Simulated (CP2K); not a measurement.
**C2H4S (SMILES C1CS1) at PM3**

Aim: the vertical ionisation energy of C2H4S at PM3, from 2 runs. 

The results are computed with CP2K 2026.2.

1 further run of the same task is left out (set aside as unsound or not needed).

**What was measured.**

NIST CCCBDB quotes, for the gas: dipole moment 1.85 D.

The runs below are set against these values where they give the same quantity.

## Step 1: The structure to begin with

C2H4S has 7 atoms, charge 0, and is taken as a singlet. SMILES: `C1CS1`. The coordinates come from a PBE0-D4/def2-TZVP relaxation.

Bond lengths: C1–C2 1.478 Å, C1–S3 1.802 Å, C2–S3 1.802 Å, C1–H4 1.084 Å, C1–H5 1.084 Å, C2–H6 1.084 Å, C2–H7 1.084 Å. Some angles: C1–C2–S3 65.8°, C2–C1–S3 65.8°, C1–S3–C2 48.4°, C1–C2–H6 118.1°, C1–C2–H7 118.1°, S3–C2–H6 115.4°, S3–C2–H7 115.4°, C2–C1–H4 118.1°, C2–C1–H5 118.1°, S3–C1–H4 115.4°.

## Step 2: A single-point energy at PM3

gas.inp

```
&global
  project gas
  run_type ENERGY
  print_level MEDIUM
&end global

&force_eval
  method Quickstep
  &dft
    charge 0
    multiplicity 1
    &qs
      method PM3
      eps_default 1.0E-10
      &se
        &coulomb
          cutoff [angstrom] 50
          rc_range [angstrom] 0
        &end coulomb
        &exchange
          cutoff [angstrom] 50
          rc_range [angstrom] 0
        &end exchange
      &end se
    &end qs
    &poisson
      periodic NONE
      poisson_solver ANALYTIC
    &end poisson
    &scf
      scf_guess ATOMIC
      eps_scf 1.0E-06
      max_scf 80
      added_mos 8
      &diagonalization
        algorithm STANDARD
      &end diagonalization
      &mixing
        method DIRECT_P_MIXING
        alpha 0.4
      &end mixing
    &end scf
    &print
      &moments
        periodic F
        reference COM
        max_moment 1
      &end moments
      &mo ON
        energies T
        occupation_numbers T
        ndigits 6
        &each
          qs_scf 0
        &end each
        add_last NUMERIC
      &end mo
      &hirshfeld OFF
      &end hirshfeld
    &end print
  &end dft
  &subsys
    &cell
      abc [angstrom] 12.5 12 12.5
      periodic NONE
    &end cell
    &coord
      C     -0.515770     0.123480    -0.520180
      C      0.600760    -0.036080     0.435470
      S     -0.898110    -0.923600     0.895080
      H     -0.448740    -0.388430    -1.473330
      H     -1.032050     1.076250    -0.547280
      H      0.855300     0.806520     1.068140
      H      1.438610    -0.658150     0.142080
    &end coord
    &topology
      &center_coordinates
      &end center_coordinates
    &end topology
  &end subsys
&end force_eval
```

Started as:

```bash
OMP_NUM_THREADS=1 cp2k.psmp -i gas.inp > gas.out 2>&1
```

Output:

```text
CP2K| version string:                                       CP2K version 2026.2
[...]
 GLOBAL| Method name                                                        CP2K
[...]
 GLOBAL| Run type                                                         ENERGY
[...]
 *** WARNING in qs_environment.F:2210 :: More added MOs requested than     ***
 *** available. The full set of unoccupied MOs will be used. Use           ***
 *** 'ADDED_MOS -1' to always use all available MOs and to get rid of this ***
[...]
                             - Atoms:                                          7
[...]
                             - Spherical basis functions:                     16
[...]
 Number of electrons:                                                         18
[...]
     1 P_Mix/Diag. 0.40E+00    0.0     0.70143059       -13.4321531822 -1.34E+01
[...]
    14 DIIS/Diag.  0.18E-06    0.0     0.00000020       -17.7724793019 -3.28E-12
  *** SCF run converged in    14 steps ***
  Core-core repulsion energy [eV]:                            842.67098133765921
  Core Hamiltonian energy [eV]:                              -727.90852023937839
  Two-electron integral energy [eV]:                        -1196.75243493227845
  Electronic energy [eV]:                                   -1326.28473770551750
  Total energy [eV]:                                         -483.61375636785840
  Atomic reference energy [eV]:                               484.94464168632970
  Heat of formation [kcal/mol]:                                30.69094697701820
[...]
 SE_DIPOLE| Moment [Debye]         -1.30576203      -1.34281455       1.30135055
 SE_DIPOLE| Derivative [a.u.]       0.00000000       0.00000000       0.00000000
 ENERGY| Total FORCE_EVAL ( QS ) energy [hartree]            -17.772479301942475
[...]
```

It took 0.24 s on 1 thread of Arm Neoverse V1, shared host.

## Step 3: The doublet cation at the same level

molecule.inp

```
&GLOBAL
  PROJECT molecule
  RUN_TYPE ENERGY
  PRINT_LEVEL MEDIUM
&END

&FORCE_EVAL
  METHOD Quickstep
  &DFT
    CHARGE 1
    MULTIPLICITY 2
    SPIN_POLARIZED T
    &QS
      METHOD PM3
      EPS_DEFAULT 1.0E-10
      &SE
        &COULOMB
          CUTOFF [angstrom] 50
          RC_RANGE [angstrom] 0
        &END
        &EXCHANGE
          CUTOFF [angstrom] 50
          RC_RANGE [angstrom] 0
        &END
      &END
    &END
    &POISSON
      PERIODIC NONE
      POISSON_SOLVER ANALYTIC
    &END
    &SCF
      SCF_GUESS ATOMIC
      EPS_SCF 1.0E-06
      MAX_SCF 80
      ADDED_MOS 8
      &DIAGONALIZATION
        ALGORITHM STANDARD
      &END
      &MIXING
        METHOD DIRECT_P_MIXING
        ALPHA 0.4
      &END
    &END
    &PRINT
      &MOMENTS
        PERIODIC F
        REFERENCE COM
        MAX_MOMENT 1
      &END
      &MO ON
        ENERGIES T
        OCCUPATION_NUMBERS T
        NDIGITS 6
        &EACH
          QS_SCF 0
        &END
        ADD_LAST NUMERIC
      &END
      &HIRSHFELD OFF
      &END
    &END
  &END
  &SUBSYS
    &CELL
      ABC [angstrom] 12.5 12 12.5
      PERIODIC NONE
    &END
    &COORD
      C     -0.515770     0.123480    -0.520180
      C      0.600760    -0.036080     0.435470
      S     -0.898110    -0.923600     0.895080
      H     -0.448740    -0.388430    -1.473330
      H     -1.032050     1.076250    -0.547280
      H      0.855300     0.806520     1.068140
      H      1.438610    -0.658150     0.142080
    &END
    &TOPOLOGY
      &CENTER_COORDINATES
      &END
    &END
  &END
&END
```

Started as:

```bash
OMP_NUM_THREADS=1 cp2k.psmp -i molecule.inp > molecule.out 2>&1
```

Output:

```text
CP2K| version string:                                       CP2K version 2026.2
[...]
 GLOBAL| Method name                                                        CP2K
[...]
 GLOBAL| Run type                                                         ENERGY
[...]
 *** WARNING in qs_environment.F:2210 :: More added MOs requested than     ***
 *** available. The full set of unoccupied MOs will be used. Use           ***
 *** 'ADDED_MOS -1' to always use all available MOs and to get rid of this ***
[...]
                             - Atoms:                                          7
[...]
                             - Spherical basis functions:                     16
[...]
 Number of electrons:                                                          9
[...]
     1 P_Mix/Diag. 0.40E+00    0.0     0.45514733       -13.0004104965 -1.30E+01
[...]
    18 DIIS/Diag.  0.10E-06    0.0     0.00000055       -17.4432869075 -2.62E-11
  *** SCF run converged in    18 steps ***
  Core-core repulsion energy [eV]:                            842.67098133765921
  Core Hamiltonian energy [eV]:                              -690.95006022870052
  Two-electron integral energy [eV]:                        -1252.75379373898090
  Electronic energy [eV]:                                   -1317.32695709819109
  Total energy [eV]:                                         -474.65597576053176
  Atomic reference energy [eV]:                               484.94464168632970
  Heat of formation [kcal/mol]:                               237.26229150654027
[...]
 SE_DIPOLE| Moment [Debye]         -0.34978732      -0.35971058       0.34859948
 SE_DIPOLE| Derivative [a.u.]       0.00000000       0.00000000       0.00000000
 ENERGY| Total FORCE_EVAL ( QS ) energy [hartree]            -17.443286907518612
[...]
```

Run time: 0.28 s. Hardware: 1 thread of Arm Neoverse V1, shared host.

## Step 4: Summary of results

At PM3:

| quantity | value |
| --- | --- |
| singlet C2H4S: total energy | -17.77248 Eh |
| singlet C2H4S: dipole moment | 2.28 D |
| singlet C2H4S: HOMO energy | -9.23 eV |
| singlet C2H4S: LUMO energy | -0.19 eV |
| singlet C2H4S: HOMO–LUMO gap | 9.04 eV |
| singlet C2H4S: heat of formation | 30.7 kcal/mol |
| doublet cation: total energy | -17.44329 Eh |
| doublet cation: HOMO energy (highest over α and β) | -17.96 eV |
| doublet cation: LUMO energy (lowest over α and β) | -8.68 eV |
| doublet cation: heat of formation | 237.3 kcal/mol |
| vertical ionisation energy (to the doublet cation) | 8.958 eV |

Removing an electron at fixed nuclei costs 8.96 eV (864 kJ/mol). The measured dipole moment is 1.85 D (NIST CCCBDB); the computed value is 0.43 D (23 %) too high.
